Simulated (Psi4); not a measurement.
# C4H8 (cis-2-butene): wB97X-V/6-31G(d) (spherical functions)

Aim: the vertical ionisation energy of C4H8 (cis-2-butene) at wB97X-V/6-31G* (spherical functions), from 2 runs. 

The calculation is run with Psi4 1.11.

**What was measured.**

NIST CCCBDB quotes, for the gas: dipole moment 0.26 D.

How close the calculation comes is told below.

## Step 1: Starting point

C4H8 has 12 atoms, charge 0, and is taken as a singlet. SMILES: `C/C=C\C`. The shape is that of a PBE0-D4/def2-TZVP optimisation.

Bond lengths: C1–C2 1.491 Å, C2–C3 1.330 Å, C3–C4 1.491 Å, C1–H5 1.095 Å, C1–H6 1.095 Å, C1–H7 1.090 Å, C2–H8 1.088 Å, C3–H9 1.088 Å, C4–H10 1.095 Å, C4–H11 1.090 Å, C4–H12 1.095 Å. Some angles: C1–C2–C3 127.6°, C2–C3–C4 127.6°, C1–C2–H8 115.2°, C3–C2–H8 117.2°, C2–C1–H5 110.7°, C2–C1–H6 110.7°, C2–C1–H7 112.9°, C2–C3–H9 117.2°, C4–C3–H9 115.2°, C3–C4–H10 110.7°.

## Step 2: The energy at wB97X-V/6-31G(d) (spherical functions)

File job.dat:

```
memory 2200 mb

molecule system {
  C     -1.021990     1.259800    -0.102080
  C     -0.674530     0.097590     0.764880
  C      0.275700    -0.810920     0.562050
  C      1.227960    -0.891580    -0.582400
  H     -2.064420     1.199680    -0.431230
  H     -0.924520     2.199130     0.451770
  H     -0.394570     1.329310    -0.990670
  H     -1.277230    -0.006670     1.664540
  H      0.382190    -1.593540     1.310170
  H      1.119850    -1.844880    -1.109860
  H      1.088360    -0.090460    -1.308280
  H      2.263210    -0.847470    -0.228900
  symmetry c1
}

set basis 6-31G*
set puream true
set e_convergence 1e-09
set d_convergence 1e-08
set scf_type pk
set dft_radial_points 99
set dft_spherical_points 590

e, wfn = energy('wb97x-v', return_wfn=True)
```

Run with:

```sh
psi4 -n 1 job.dat job.out
```

job.out:

```text
[...]
  Running in c1 symmetry.
[...]
  Nuclear repulsion =  117.996749127981772
[...]
  Multiplicity = 1
[...]
  Nalpha       = 16
  Nbeta        = 16
[...]
    Number of basis functions: 72
[...]
   @RKS iter   1:  -157.01811937228661   -6.65420e-01   7.06662e-03 DIIS/ADIIS
[...]
   @RKS iter  10:  -157.16829746284625   -2.01794e-12   4.18324e-09 DIIS
[...]
    Orbital Energies [Eh]
    ---------------------
    Doubly Occupied:
       1A    -10.267191     2A    -10.266395     3A    -10.262448
       4A    -10.262423     5A     -0.926642     6A     -0.849624
       7A     -0.776451     8A     -0.637295     9A     -0.588732
      10A     -0.523785    11A     -0.517435    12A     -0.503795
      13A     -0.485123    14A     -0.459426    15A     -0.427054
      16A     -0.330886
[...]
  @RKS Final Energy:  -157.16829746284625
   => Energetics <=
    Nuclear Repulsion Energy =            117.9967491279817722
    One-Electron Energy =                -443.1799741370660968
    Two-Electron Energy =                 184.5888410593058779
    DFT Exchange-Correlation Energy =     -16.6991168481774963
    Empirical Dispersion Energy =           0.0000000000000000
    VV10 Nonlocal Energy =                  0.1252033351096579
    Total Energy =                       -157.1682974628462546
[...]
 Multipole Moments:
 ------------------------------------------------------------------------------------
     Multipole            Electronic (a.u.)      Nuclear  (a.u.)        Total (a.u.)
 ------------------------------------------------------------------------------------
 L = 1.  Multiply by 2.5417464519 to convert [e a0] to [Debye]
 Dipole X            :         -0.4481465            0.4644041            0.0162576
 Dipole Y            :         -0.8017222            0.8309975            0.0292753
 Dipole Z            :          1.4920229           -1.5469917           -0.0549688
 Magnitude           :                                                    0.0643655
[...]
```

It took 2.1 min on 1 thread of AMD EPYC 9R45 (Zen 5), shared host; peak memory 1.6 GiB.

## Step 3: The doublet cation, same level

File c4h8.xyz:

```xyz
12
C4H8
C     -1.021990     1.259800    -0.102080
C     -0.674530     0.097590     0.764880
C      0.275700    -0.810920     0.562050
C      1.227960    -0.891580    -0.582400
H     -2.064420     1.199680    -0.431230
H     -0.924520     2.199130     0.451770
H     -0.394570     1.329310    -0.990670
H     -1.277230    -0.006670     1.664540
H      0.382190    -1.593540     1.310170
H      1.119850    -1.844880    -1.109860
H      1.088360    -0.090460    -1.308280
H      2.263210    -0.847470    -0.228900
```

File run.py:

```python
import numpy as np
from ase.calculators.psi4 import Psi4
from ase.io import read

mol = read('c4h8.xyz')
calc = Psi4(atoms=mol, method='wb97x-v', basis='6-31G*', memory='2200MB', num_threads=1, charge=1, multiplicity=2, label='c4h8', reference='uks')
calc.psi4.set_options({'puream': True, 'e_convergence': 1e-09, 'd_convergence': 1e-08, 'scf_type': 'pk', 'dft_radial_points': 99, 'dft_spherical_points': 590, 'maxiter': 100})
mol.calc = calc

print(f'energy: {mol.get_potential_energy():.6f} eV')
```

Run with:

```sh
python run.py
```

c4h8.dat:

```text
[...]
  Running in c1 symmetry.
[...]
  Nuclear repulsion =  117.996749127981772
[...]
  Multiplicity = 2
[...]
  Nalpha       = 16
  Nbeta        = 15
[...]
    Number of basis functions: 72
[...]
   @UKS iter   1:  -156.76118291368616   -4.08484e-01   4.97406e-03 ADIIS/DIIS
[...]
   @UKS iter  12:  -156.83661745675855   -4.06430e-12   4.66335e-09 DIIS
[...]
   @S^2 Observed:                7.518504669E-01
[...]
    Orbital Energies [Eh]
    ---------------------
    Alpha Occupied:
       1A    -10.577975     2A    -10.577166     3A    -10.483957
       4A    -10.483931     5A     -1.217611     6A     -1.089884
       7A     -1.030372     8A     -0.889121     9A     -0.852888
      10A     -0.769663    11A     -0.768907    12A     -0.728130
      13A     -0.712065    14A     -0.700843    15A     -0.670950
      16A     -0.622634
    Alpha Virtual:
      17A     -0.158403    18A     -0.008882    19A      0.014572
      20A      0.054201    21A      0.070245    22A      0.071159
      23A      0.076882    24A      0.089496    25A      0.095761
[...]
  @UKS Final Energy:  -156.83661745675855
   => Energetics <=
    Nuclear Repulsion Energy =            117.9967491279817722
    One-Electron Energy =                -435.1727773278437326
    Two-Electron Energy =                 176.7615151740424437
    DFT Exchange-Correlation Energy =     -16.5448023784241975
    Empirical Dispersion Energy =           0.0000000000000000
    VV10 Nonlocal Energy =                  0.1226979474851725
    Total Energy =                       -156.8366174567585460
  UHF NO Occupations:
  HONO-2 :   14  A 1.9997946
  HONO-1 :   15  A 1.9997534
[...]
 Multipole Moments:
 ------------------------------------------------------------------------------------
     Multipole            Electronic (a.u.)      Nuclear  (a.u.)        Total (a.u.)
 ------------------------------------------------------------------------------------
 L = 1.  Multiply by 2.5417464519 to convert [e a0] to [Debye]
 Dipole X            :         -0.5672679            0.4644041           -0.1028637
 Dipole Y            :         -1.0146215            0.8309975           -0.1836239
 Dipole Z            :          1.8874901           -1.5469917            0.3404984
 Magnitude           :                                                    0.4002972
[...]
```

On the terminal:

```text
energy: -4267.741740 eV
```

It took 2.9 min on 1 thread of AMD EPYC 9R45 (Zen 5), shared host; peak memory 1.6 GiB.

## Step 4: What came out

Level: wB97X-V/6-31G* (spherical functions).

```
                                          quantity          value
                        singlet C4H8: total energy  -157.16830 Eh
                       singlet C4H8: dipole moment         0.16 D
                         singlet C4H8: HOMO energy       -9.00 eV
                         singlet C4H8: LUMO energy        3.58 eV
                       singlet C4H8: HOMO–LUMO gap       12.58 eV
                      doublet cation: total energy  -156.83662 Eh
doublet cation: HOMO energy (highest over α and β)      -16.94 eV
 doublet cation: LUMO energy (lowest over α and β)       -9.04 eV
                              doublet cation: ⟨S²⟩          0.752
vertical ionisation energy (to the doublet cation)       9.025 eV
```

In words: Removing an electron at fixed nuclei costs 9.03 eV (871 kJ/mol). −ε(HOMO) before ionisation, 9.00 eV, is 0.02 eV below this ionisation energy. At wB97X-V/6-31G*: The measured dipole moment is 0.26 D (NIST CCCBDB); the computed value is 0.10 D (37 %) too low.
